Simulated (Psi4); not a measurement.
# C2H3FO (acetyl fluoride) at M06-2X/aug-cc-pVDZ

Aim: the energy change on altering one bond length of C2H3FO (acetyl fluoride) at M06-2X/aug-cc-pVDZ, from 2 runs. 

The calculation is run with Psi4 1.11.

**The experiment to reproduce.**

NIST CCCBDB quotes, for the gas: dipole moment 2.96 D.

How close the calculation comes is told below.

## Step 1: The system as given

The species is C2H3FO (7 atoms), meant as a singlet with charge 0. SMILES: `CC(=O)F`. Geometry: relaxed at PBE0-D4/def2-TZVP.

Bond lengths: C1–C2 1.488 Å, C2–O3 1.179 Å, C2–F4 1.351 Å, C1–H5 1.087 Å, C1–H6 1.092 Å, C1–H7 1.092 Å. Angles: C1–C2–O3 129.2°, C1–C2–F4 110.5°, O3–C2–F4 120.2°, C2–C1–H5 109.9°, C2–C1–H6 109.4°, C2–C1–H7 109.4°, H5–C1–H6 110.4°, H5–C1–H7 110.4°, H6–C1–H7 107.3°.

## Step 2: Energy and forces at M06-2X/aug-cc-pVDZ

The input, input.in:

```
memory 1600 MB

molecule m {
  0 1
  C
  C 1 1.487591
  O 2 1.179108 1 129.23661
  F 2 1.351327 3 120.21988 1 -179.99686
  H 1 1.086721 2 109.93339 3 0.00208
  H 1 1.091693 5 110.35991 2 -120.7854
  H 1 1.091703 5 110.35909 6 -118.42866
  symmetry c1
  no_reorient
  no_com
}

set {
  basis aug-cc-pVDZ
  puream true
  e_convergence 1e-09
  d_convergence 1e-08
  scf_type pk
  dft_radial_points 99
  dft_spherical_points 590
}

result, w = gradient('m06-2x', return_wfn=True)
```

Run with:

```sh
psi4 input.in input.out -n 1
```

input.out:

```text
[...]
  Running in c1 symmetry.
[...]
  Nuclear repulsion =  119.233290192534483
[...]
  Multiplicity = 1
[...]
  Nalpha       = 16
  Nbeta        = 16
[...]
    Number of basis functions: 119
[...]
   @RKS iter   1:  -252.83102859009892   -3.86671e-01   5.72208e-03 ADIIS/DIIS
[...]
   @RKS iter  12:  -253.03482938457682   -1.62004e-12   1.95947e-09 DIIS
[...]
    Orbital Energies [Eh]
    ---------------------
    Doubly Occupied:
       1A    -25.292548     2A    -19.668696     3A    -10.726947
       4A    -10.582411     5A     -1.398636     6A     -1.211765
       7A     -0.880674     8A     -0.714270     9A     -0.609170
      10A     -0.605314    11A     -0.595437    12A     -0.512437
      13A     -0.506432    14A     -0.483074    15A     -0.451682
      16A     -0.392189
[...]
  @RKS Final Energy:  -253.03482938457682
   => Energetics <=
    Nuclear Repulsion Energy =            119.2332901925344828
    One-Electron Energy =                -582.9659619766960077
    Two-Electron Energy =                 225.5721979312469045
    DFT Exchange-Correlation Energy =     -14.8743555316621787
    Empirical Dispersion Energy =           0.0000000000000000
    VV10 Nonlocal Energy =                  0.0000000000000000
    Total Energy =                       -253.0348293845768239
[...]
 Multipole Moments:
 ------------------------------------------------------------------------------------
     Multipole            Electronic (a.u.)      Nuclear  (a.u.)        Total (a.u.)
 ------------------------------------------------------------------------------------
 L = 1.  Multiply by 2.5417464519 to convert [e a0] to [Debye]
 Dipole X            :          0.0000698           -0.0000884           -0.0000186
 Dipole Y            :          1.6351554           -1.4380426            0.1971128
 Dipole Z            :          4.4061714           -5.5793643           -1.1731929
 Magnitude           :                                                    1.1896365
[...]
  -Total Gradient:
     Atom            X                  Y                   Z
    ------   -----------------  -----------------  -----------------
       1       -0.000002631399    -0.000116913748     0.003277565169
       2       -0.000007710492    -0.001655980742     0.005841942256
       3        0.000002683068     0.007529539558    -0.006907015844
       4        0.000001731881    -0.006046976114    -0.003142077338
       5        0.000000804049     0.003387625657     0.000331416442
       6        0.002665398980    -0.001550122664     0.000283016335
       7       -0.002660253745    -0.001547388536     0.000278432349
[...]
```

Run time: 45 s. Hardware: 1 thread of Intel Xeon 6975P-C (Granite Rapids), shared host; peak memory 0.74 GiB.

## Step 3: The distorted shape

The input, c2h3fo.xyz:

```xyz
7
C2H3FO
C      0.276708     0.254507     0.523683
C     -0.903492     0.205107    -0.380537
O     -2.044012     0.073767    -0.111727
F     -0.519292     0.337087    -1.669357
H     -0.043282     0.147557     1.556703
H      1.180650    -0.783140     0.176830
H      0.801108     1.201867     0.384653
```

The input, c2h3fo.py:

```python
import psi4

psi4.set_memory(1600000000)
psi4.set_num_threads(1)
psi4.core.set_output_file('output.dat', False)

with open('c2h3fo.xyz') as f:
    atoms = ''.join(f.readlines()[2:])
geom = psi4.geometry('0 1\n' + atoms + 'symmetry c1\nno_reorient\nno_com')

psi4.set_options({
    'basis': 'aug-cc-pVDZ',
    'puream': True,
    'e_convergence': 1e-09,
    'd_convergence': 1e-08,
    'scf_type': 'pk',
    'dft_radial_points': 99,
    'dft_spherical_points': 590,
})

E, wfn = psi4.gradient("m06-2x", return_wfn=True)
psi4.oeprop(wfn, "MAYER_INDICES", "QUADRUPOLE", "LOWDIN_CHARGES")
print('gradient / Eh bohr^-1')
print(E.np.round(6))
print(f'energy = {wfn.energy():.10f} Eh')
```

Run with:

```sh
python c2h3fo.py
```

output.dat:

```text
[...]
  Running in c1 symmetry.
[...]
  Nuclear repulsion =  118.113740772463501
[...]
  Multiplicity = 1
[...]
  Nalpha       = 16
  Nbeta        = 16
[...]
    Number of basis functions: 119
[...]
   @RKS iter   1:  -252.78462858361010   -4.47693e-01   5.65718e-03 ADIIS/DIIS
[...]
   @RKS iter  12:  -252.99745352395547   -3.04112e-12   2.89056e-09 DIIS
[...]
    Orbital Energies [Eh]
    ---------------------
    Doubly Occupied:
       1A    -25.291889     2A    -19.670322     3A    -10.728594
       4A    -10.607824     5A     -1.398086     6A     -1.213096
       7A     -0.868972     8A     -0.711580     9A     -0.607417
      10A     -0.599654    11A     -0.594174    12A     -0.512426
      13A     -0.486756    14A     -0.474432    15A     -0.436737
      16A     -0.391334
[...]
  @RKS Final Energy:  -252.99745352395547
   => Energetics <=
    Nuclear Repulsion Energy =            118.1137407724635011
    One-Electron Energy =                -580.7651547804305210
    Two-Electron Energy =                 224.4864314397995599
    DFT Exchange-Correlation Energy =     -14.8324709557880343
    Empirical Dispersion Energy =           0.0000000000000000
    VV10 Nonlocal Energy =                  0.0000000000000000
    Total Energy =                       -252.9974535239554712
[...]
  -Total Gradient:
     Atom            X                  Y                   Z
    ------   -----------------  -----------------  -----------------
       1       -0.052294440933     0.057834239403     0.017701205364
       2       -0.011347110094     0.004741239348     0.001424256044
       3        0.010383992303     0.000620372967    -0.003283203898
       4       -0.000365249701    -0.001409535024     0.006130298073
       5       -0.000921306355     0.004419607436    -0.002685647143
       6        0.059365293988    -0.066961110530    -0.021682362832
       7       -0.004819709311     0.000772079292     0.002417603765
[...]
 Multipole Moments:
 ------------------------------------------------------------------------------------
     Multipole            Electronic (a.u.)      Nuclear  (a.u.)        Total (a.u.)
 ------------------------------------------------------------------------------------
 L = 1.  Multiply by 2.5417464519 to convert [e a0] to [Debye]
 Dipole X            :         44.2046460          -43.1763718            1.0282742
 Dipole Y            :        -13.0501658           13.1296036            0.0794378
 Dipole Z            :         25.0160630          -24.4548834            0.5611796
 Magnitude           :                                                    1.1741298
 L = 2.  Multiply by 1.3450342976 to convert [e a0^2] to [Debye ang]
 Quadrupole XX       :       -175.6762680          154.4329502          -21.2433178
 Quadrupole XY       :         12.1813722          -12.2815001           -0.1001279
[...]
```

Standard output:

```text
gradient / Eh bohr^-1
[[-0.052294  0.057834  0.017701]
 [-0.011347  0.004741  0.001424]
 [ 0.010384  0.00062  -0.003283]
 [-0.000365 -0.00141   0.00613 ]
 [-0.000921  0.00442  -0.002686]
 [ 0.059365 -0.066961 -0.021682]
 [-0.00482   0.000772  0.002418]]
energy = -252.9974535240 Eh
```

Wall time 46 s (1 thread of Intel Xeon 6975P-C (Granite Rapids), shared host); peak memory 0.74 GiB.

## Step 4: Outcome

At M06-2X/aug-cc-pVDZ:

```
                                                         quantity          value
                                        first shape: total energy  -253.03483 Eh
                                       first shape: dipole moment         3.02 D
                                         first shape: HOMO energy      -10.67 eV
                                         first shape: LUMO energy       -0.22 eV
                                       first shape: HOMO–LUMO gap       10.45 eV
                            first shape: largest force on an atom     0.525 eV/Å
                                    distorted shape: total energy  -252.99745 Eh
                                   distorted shape: dipole moment         2.98 D
                                     distorted shape: HOMO energy      -10.65 eV
                                     distorted shape: LUMO energy       -0.45 eV
                                   distorted shape: HOMO–LUMO gap       10.20 eV
                        distorted shape: largest force on an atom     4.735 eV/Å
energy change with the C1–H6 bond stretched from 1.092 to 1.419 Å       1.017 eV
```

**Reading.** With the C1–H6 bond stretched from 1.092 to 1.419 Å the energy rises by 1.02 eV (98 kJ/mol). The first shape isn't relaxed at this level, so the change isn't measured from a minimum. The largest force (first shape) is 0.53 eV/Å: the shape isn't a stationary point for this species at this level. Experiment gives 2.96 D for the dipole moment (NIST CCCBDB), so the computed value is 0.06 D (2.2 %) too high.
